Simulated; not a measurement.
# CHAlN (doublet): PBE, BLYP, r2SCAN, B97M-V, PBE0, B3LYP, wB97M-V, B2PLYP over vertical spin and charge gaps, def2-QZVPP

Aim: run CHAlN (doublet) with these functionals over vertical spin and charge gaps, and hold them against the top wave-function level at the same points.

Computed with an electronic-structure code, Gaussian basis. Level: def2-QZVPP, all electrons in the functionals, frozen cores in the correlation of double hybrids and RPA.

Plan: PBE, BLYP, r2SCAN, B97M-V, PBE0, B3LYP, wB97M-V, B2PLYP, at charge 0, doublet; charge 0, quartet; charge 1, singlet; charge 1, triplet.

2 further runs of the same task are left out: 2 set aside as unsound or not needed. Runs told in other sessions of the task aren't counted.

## 1. The system

The geometry is a PBE0/def2-TZVP stationary point (not a proven minimum).

4 atoms, charge 0, spin multiplicity 2.

Atoms are counted from 1 here; the program's logs count them from 0.

Bond lengths: Al1–C2 2.001 Å, C2–N3 1.208 Å, N3–H4 1.022 Å. Angles: Al1–C2–N3 172.8°, C2–N3–H4 124.4°.

No dispersion term is added; B97M-V, wB97M-V hold VV10 nonlocal correlation. B3LYP takes the VWN-RPA correlation.

The geometry shown and the zero of energy belong to the point charge 0, doublet. The yardstick, UCCSD(T), and other wave-function levels (R restricted, U unrestricted, valence and pair active spaces) come from earlier runs.

## 2. PBE, charge 0, doublet

in.yaml reads:

```yaml
crystal:
  periodic: [false, false, false]
  atoms:
    - {symbol: Al, position_ang: [-0.000010, -0.130819, 2.269156]}
    - {symbol: C, position_ang: [0.000100, -0.117705, 0.267760]}
    - {symbol: N, position_ang: [-0.000031, -0.260415, -0.931731]}
    - {symbol: H, position_ang: [-0.000059, 0.508939, -1.605185]}
basis:
  gaussian: {orbitals: "def2-QZVPP.json"}
magnetization: {spin_polarized: true, initial_magnetization: 1}
hamiltonian: {xc: {name: PBE}}
output: {orbitals: {seedname: orbitals}}
```

Started as:

```sh
$ dft run in.yaml --threads 1 --pin off --events-out ev --progress --plain --max-ram 2393MiB
```

The program printed (excerpt; [...] marks lines left out):

```text
Functional definition: PBE
  name "PBE"
  cite "Perdew, Burke & Ernzerhof, Phys. Rev. Lett. 77, 3865 (1996) doi:10.1103/PhysRevLett.77.3865"
  parent pbe
[...]
750 factors; their error is unknown
[...]
mean field -9132.46752805 eV, -335.6119914471 hartree, gradient 4.3e-5 eV, S^2 0.754133; 5 other end points of the search recorded, 0 dependent functions left out
reference -9132.46757105 eV, -335.6119930271 hartree; 14, 13 occupied and 200, 201 virtual orbitals, 750 factors
Total energy: -9132.46757105 eV, -335.6119930271 hartree
```

Run time: 17 s. Hardware: 1 thread of Arm Neoverse N1, shared host; peak memory 0.39 GiB.

From the report: ⟨S²⟩ of the determinant 0.754 (pure doublet: 0.75).

## 3. PBE, charge 0, quartet

in.yaml: that of step 2 with these lines changed.

```diff
@@ -9,3 +9,3 @@
   gaussian: {orbitals: "def2-QZVPP.json"}
-magnetization: {spin_polarized: true, initial_magnetization: 1}
+magnetization: {spin_polarized: true, initial_magnetization: 3}
 hamiltonian: {xc: {name: PBE}}
```

Same command.

The program printed (excerpt; [...] marks lines left out):

```text
Functional definition: PBE
  name "PBE"
  cite "Perdew, Burke & Ernzerhof, Phys. Rev. Lett. 77, 3865 (1996) doi:10.1103/PhysRevLett.77.3865"
  parent pbe
[...]
750 factors; their error is unknown
[...]
mean field -9130.76880602 eV, -335.5495645638 hartree, gradient 6.8e-5 eV, S^2 3.751223; 0 other end points of the search recorded, 0 dependent functions left out
reference -9130.76885453 eV, -335.5495663465 hartree; 15, 12 occupied and 199, 202 virtual orbitals, 750 factors
Total energy: -9130.76885453 eV, -335.5495663465 hartree
```

Run time: 9.5 s. Hardware: 1 thread of Arm Neoverse N1, shared host; peak memory 0.37 GiB.

From the report: ⟨S²⟩ of the determinant 3.751 (pure quartet: 3.75).

From charge 0, doublet: +1.699 eV.

## 4. PBE, charge 1, singlet

in.yaml: that of step 3 with these lines changed.

```diff
@@ -9,3 +9,4 @@
   gaussian: {orbitals: "def2-QZVPP.json"}
-magnetization: {spin_polarized: true, initial_magnetization: 3}
+total_charge: 1
+magnetization: {spin_polarized: true, initial_magnetization: 0}
 hamiltonian: {xc: {name: PBE}}
```

Launched as before.

The program printed (excerpt; [...] marks lines left out):

```text
Functional definition: PBE
  name "PBE"
  cite "Perdew, Burke & Ernzerhof, Phys. Rev. Lett. 77, 3865 (1996) doi:10.1103/PhysRevLett.77.3865"
  parent pbe
[...]
750 factors; their error is unknown
[...]
mean field -9125.32244118 eV, -335.3494143476 hartree, gradient 1.3e-6 eV, S^2 0.000000; 6 other end points of the search recorded, 0 dependent functions left out
reference -9125.32247789 eV, -335.3494156966 hartree; 13, 13 occupied and 201, 201 virtual orbitals, 750 factors
Total energy: -9125.32247789 eV, -335.3494156966 hartree
```

It took 29 s on 1 thread of Arm Neoverse N1, shared host; peak memory 0.52 GiB.

From the report: ⟨S²⟩ of the determinant 0.000 (pure singlet: 0.00).

From charge 0, doublet: +7.145 eV.

## 5. PBE, charge 1, triplet

in.yaml: that of step 4 with these lines changed.

```diff
@@ -10,3 +10,3 @@
 total_charge: 1
-magnetization: {spin_polarized: true, initial_magnetization: 0}
+magnetization: {spin_polarized: true, initial_magnetization: 2}
 hamiltonian: {xc: {name: PBE}}
```

Launched as before.

The program printed (excerpt; [...] marks lines left out):

```text
Functional definition: PBE
  name "PBE"
  cite "Perdew, Burke & Ernzerhof, Phys. Rev. Lett. 77, 3865 (1996) doi:10.1103/PhysRevLett.77.3865"
  parent pbe
[...]
750 factors; their error is unknown
[...]
mean field -9124.13617317 eV, -335.3058198025 hartree, gradient 2.0e-5 eV, S^2 2.001889; 3 other end points of the search recorded, 0 dependent functions left out
reference -9124.13622099 eV, -335.3058215598 hartree; 14, 12 occupied and 200, 202 virtual orbitals, 750 factors
Total energy: -9124.13622099 eV, -335.3058215598 hartree
```

Run time: 17 s. Hardware: 1 thread of Arm Neoverse N1, shared host; peak memory 0.37 GiB.

From the report: ⟨S²⟩ of the determinant 2.002 (pure triplet: 2.00).

From charge 0, doublet: +8.331 eV.

## 6. BLYP, charge 0, doublet

in.yaml: that of step 5 with these lines changed.

```diff
@@ -9,5 +9,3 @@
   gaussian: {orbitals: "def2-QZVPP.json"}
-total_charge: 1
-magnetization: {spin_polarized: true, initial_magnetization: 2}
-hamiltonian: {xc: {name: PBE}}
-output: {orbitals: {seedname: orbitals}}
+magnetization: {spin_polarized: true, initial_magnetization: 1}
+hamiltonian: {xc: {name: BLYP}}
```

Launched as before.

The program printed (excerpt; [...] marks lines left out):

```text
Functional definition: BLYP
  name "BLYP"
  cite "Becke, Phys. Rev. A 38, 3098 (1988) doi:10.1103/PhysRevA.38.3098"
  cite "Lee, Yang & Parr, Phys. Rev. B 37, 785 (1988) doi:10.1103/PhysRevB.37.785"
[...]
750 factors; their error is unknown
[...]
mean field -9138.93320881 eV, -335.8496008322 hartree, gradient 4.6e-5 eV, S^2 0.752913; 5 other end points of the search recorded, 0 dependent functions left out
reference -9138.93349965 eV, -335.8496115206 hartree; 14, 13 occupied and 200, 201 virtual orbitals, 750 factors
Total energy: -9138.93349965 eV, -335.8496115206 hartree
```

Run time: 18 s. Hardware: 1 thread of Arm Neoverse N1, shared host; peak memory 0.37 GiB.

From the report: ⟨S²⟩ of the determinant 0.753 (pure doublet: 0.75).

## 7. BLYP, charge 0, quartet

in.yaml: that of step 6 with these lines changed.

```diff
@@ -9,3 +9,3 @@
   gaussian: {orbitals: "def2-QZVPP.json"}
-magnetization: {spin_polarized: true, initial_magnetization: 1}
+magnetization: {spin_polarized: true, initial_magnetization: 3}
 hamiltonian: {xc: {name: BLYP}}
```

The command is unchanged.

The program printed (excerpt; [...] marks lines left out):

```text
Functional definition: BLYP
  name "BLYP"
  cite "Becke, Phys. Rev. A 38, 3098 (1988) doi:10.1103/PhysRevA.38.3098"
  cite "Lee, Yang & Parr, Phys. Rev. B 37, 785 (1988) doi:10.1103/PhysRevB.37.785"
[...]
750 factors; their error is unknown
[...]
mean field -9136.94249126 eV, -335.7764433119 hartree, gradient 2.0e-5 eV, S^2 3.751308; 0 other end points of the search recorded, 0 dependent functions left out
reference -9136.94278693 eV, -335.7764541774 hartree; 15, 12 occupied and 199, 202 virtual orbitals, 750 factors
Total energy: -9136.94278693 eV, -335.7764541774 hartree
```

It took 11 s on 1 thread of Arm Neoverse N1, shared host.

From the report: ⟨S²⟩ of the determinant 3.751 (pure quartet: 3.75).

From charge 0, doublet: +1.991 eV.

## 8. BLYP, charge 1, singlet

in.yaml: that of step 7 with these lines changed.

```diff
@@ -9,3 +9,4 @@
   gaussian: {orbitals: "def2-QZVPP.json"}
-magnetization: {spin_polarized: true, initial_magnetization: 3}
+total_charge: 1
+magnetization: {spin_polarized: true, initial_magnetization: 0}
 hamiltonian: {xc: {name: BLYP}}
```

Same command.

The program printed (excerpt; [...] marks lines left out):

```text
Functional definition: BLYP
  name "BLYP"
  cite "Becke, Phys. Rev. A 38, 3098 (1988) doi:10.1103/PhysRevA.38.3098"
  cite "Lee, Yang & Parr, Phys. Rev. B 37, 785 (1988) doi:10.1103/PhysRevB.37.785"
[...]
750 factors; their error is unknown
[...]
mean field -9131.98485314 eV, -335.5942534711 hartree, gradient 3.2e-6 eV, S^2 0.000000; 6 other end points of the search recorded, 0 dependent functions left out
reference -9131.98513078 eV, -335.5942636743 hartree; 13, 13 occupied and 201, 201 virtual orbitals, 750 factors
Total energy: -9131.98513078 eV, -335.5942636743 hartree
```

It took 28 s on 1 thread of Arm Neoverse N1, shared host; peak memory 0.38 GiB.

From the report: ⟨S²⟩ of the determinant 0.000 (pure singlet: 0.00).

From charge 0, doublet: +6.948 eV.

## 9. BLYP, charge 1, triplet

in.yaml: that of step 8 with these lines changed.

```diff
@@ -10,3 +10,3 @@
 total_charge: 1
-magnetization: {spin_polarized: true, initial_magnetization: 0}
+magnetization: {spin_polarized: true, initial_magnetization: 2}
 hamiltonian: {xc: {name: BLYP}}
```

The command is unchanged.

The program printed (excerpt; [...] marks lines left out):

```text
Functional definition: BLYP
  name "BLYP"
  cite "Becke, Phys. Rev. A 38, 3098 (1988) doi:10.1103/PhysRevA.38.3098"
  cite "Lee, Yang & Parr, Phys. Rev. B 37, 785 (1988) doi:10.1103/PhysRevB.37.785"
[...]
750 factors; their error is unknown
[...]
mean field -9130.58775532 eV, -335.5429110735 hartree, gradient 9.7e-6 eV, S^2 2.001794; 3 other end points of the search recorded, 0 dependent functions left out
reference -9130.58805704 eV, -335.5429221615 hartree; 14, 12 occupied and 200, 202 virtual orbitals, 750 factors
Total energy: -9130.58805704 eV, -335.5429221615 hartree
```

Run time: 18 s. Hardware: 1 thread of Arm Neoverse N1, shared host; peak memory 0.38 GiB.

From the report: ⟨S²⟩ of the determinant 2.002 (pure triplet: 2.00).

From charge 0, doublet: +8.345 eV.

## 10. r2SCAN, charge 0, doublet

in.yaml: that of step 9 with these lines changed.

```diff
@@ -9,4 +9,3 @@
   gaussian: {orbitals: "def2-QZVPP.json"}
-total_charge: 1
-magnetization: {spin_polarized: true, initial_magnetization: 2}
-hamiltonian: {xc: {name: BLYP}}
+magnetization: {spin_polarized: true, initial_magnetization: 1}
+hamiltonian: {xc: {name: r2SCAN}}
```

Same command.

The program printed (excerpt; [...] marks lines left out):

```text
Functional definition: r2SCAN
  name "r2SCAN"
  cite "Furness, Kaplan, Ning, Perdew & Sun, J. Phys. Chem. Lett. 11, 8208 (2020) doi:10.1021/acs.jpclett.0c02405"
  cite "Furness, Kaplan, Ning, Perdew & Sun, J. Phys. Chem. Lett. 11, 9248 (2020) doi:10.1021/acs.jpclett.0c03077"
  parent r2scan
[...]
750 factors; their error is unknown
[...]
mean field -9136.81729217 eV, -335.7718423300 hartree, gradient 2.4e-5 eV, S^2 0.758379; 5 other end points of the search recorded, 0 dependent functions left out
reference -9136.81731279 eV, -335.7718430878 hartree; 14, 13 occupied and 200, 201 virtual orbitals, 750 factors
Total energy: -9136.81731279 eV, -335.7718430878 hartree
```

It took 54 s on 1 thread of Arm Neoverse N1, shared host; peak memory 0.47 GiB.

From the report: ⟨S²⟩ of the determinant 0.758 (pure doublet: 0.75).

## 11. r2SCAN, charge 0, quartet

in.yaml: that of step 10 with these lines changed.

```diff
@@ -9,3 +9,3 @@
   gaussian: {orbitals: "def2-QZVPP.json"}
-magnetization: {spin_polarized: true, initial_magnetization: 1}
+magnetization: {spin_polarized: true, initial_magnetization: 3}
 hamiltonian: {xc: {name: r2SCAN}}
```

Same command.

The program printed (excerpt; [...] marks lines left out):

```text
Functional definition: r2SCAN
  name "r2SCAN"
  cite "Furness, Kaplan, Ning, Perdew & Sun, J. Phys. Chem. Lett. 11, 8208 (2020) doi:10.1021/acs.jpclett.0c02405"
  cite "Furness, Kaplan, Ning, Perdew & Sun, J. Phys. Chem. Lett. 11, 9248 (2020) doi:10.1021/acs.jpclett.0c03077"
  parent r2scan
[...]
750 factors; their error is unknown
[...]
mean field -9135.36196082 eV, -335.7183598892 hartree, gradient 3.8e-5 eV, S^2 3.753083; 0 other end points of the search recorded, 0 dependent functions left out
reference -9135.36198302 eV, -335.7183607053 hartree; 15, 12 occupied and 199, 202 virtual orbitals, 750 factors
Total energy: -9135.36198302 eV, -335.7183607053 hartree
```

Wall time 21 s (1 thread of Arm Neoverse N1, shared host); peak memory 0.28 GiB.

From the report: ⟨S²⟩ of the determinant 3.753 (pure quartet: 3.75).

From charge 0, doublet: +1.455 eV.

## 12. r2SCAN, charge 1, singlet

in.yaml: that of step 11 with these lines changed.

```diff
@@ -9,3 +9,4 @@
   gaussian: {orbitals: "def2-QZVPP.json"}
-magnetization: {spin_polarized: true, initial_magnetization: 3}
+total_charge: 1
+magnetization: {spin_polarized: true, initial_magnetization: 0}
 hamiltonian: {xc: {name: r2SCAN}}
```

Launched as before.

The program printed (excerpt; [...] marks lines left out):

```text
Functional definition: r2SCAN
  name "r2SCAN"
  cite "Furness, Kaplan, Ning, Perdew & Sun, J. Phys. Chem. Lett. 11, 8208 (2020) doi:10.1021/acs.jpclett.0c02405"
  cite "Furness, Kaplan, Ning, Perdew & Sun, J. Phys. Chem. Lett. 11, 9248 (2020) doi:10.1021/acs.jpclett.0c03077"
  parent r2scan
[...]
750 factors; their error is unknown
[...]
mean field -9129.54888919 eV, -335.5047334472 hartree, gradient 1.5e-5 eV, S^2 0.206737; 8 other end points of the search recorded, 0 dependent functions left out
reference -9129.54890431 eV, -335.5047340028 hartree; 13, 13 occupied and 201, 201 virtual orbitals, 750 factors
Total energy: -9129.54890431 eV, -335.5047340028 hartree
```

It took 67 s on 1 thread of Arm Neoverse N1, shared host; peak memory 0.55 GiB.

From the report: ⟨S²⟩ of the determinant 0.207 (pure singlet: 0.00).

From charge 0, doublet: +7.268 eV.

## 13. r2SCAN, charge 1, triplet

in.yaml: that of step 12 with these lines changed.

```diff
@@ -10,3 +10,3 @@
 total_charge: 1
-magnetization: {spin_polarized: true, initial_magnetization: 0}
+magnetization: {spin_polarized: true, initial_magnetization: 2}
 hamiltonian: {xc: {name: r2SCAN}}
```

Same command.

The program printed (excerpt; [...] marks lines left out):

```text
Functional definition: r2SCAN
  name "r2SCAN"
  cite "Furness, Kaplan, Ning, Perdew & Sun, J. Phys. Chem. Lett. 11, 8208 (2020) doi:10.1021/acs.jpclett.0c02405"
  cite "Furness, Kaplan, Ning, Perdew & Sun, J. Phys. Chem. Lett. 11, 9248 (2020) doi:10.1021/acs.jpclett.0c03077"
  parent r2scan
[...]
750 factors; their error is unknown
[...]
mean field -9128.65089365 eV, -335.4717327200 hartree, gradient 8.6e-6 eV, S^2 2.003396; 3 other end points of the search recorded, 0 dependent functions left out
reference -9128.65091006 eV, -335.4717333228 hartree; 14, 12 occupied and 200, 202 virtual orbitals, 750 factors
Total energy: -9128.65091006 eV, -335.4717333228 hartree
```

It took 34 s on 1 thread of Arm Neoverse N1, shared host; peak memory 0.43 GiB.

From the report: ⟨S²⟩ of the determinant 2.003 (pure triplet: 2.00).

From charge 0, doublet: +8.166 eV.

(Continued in part 2 of 3.)
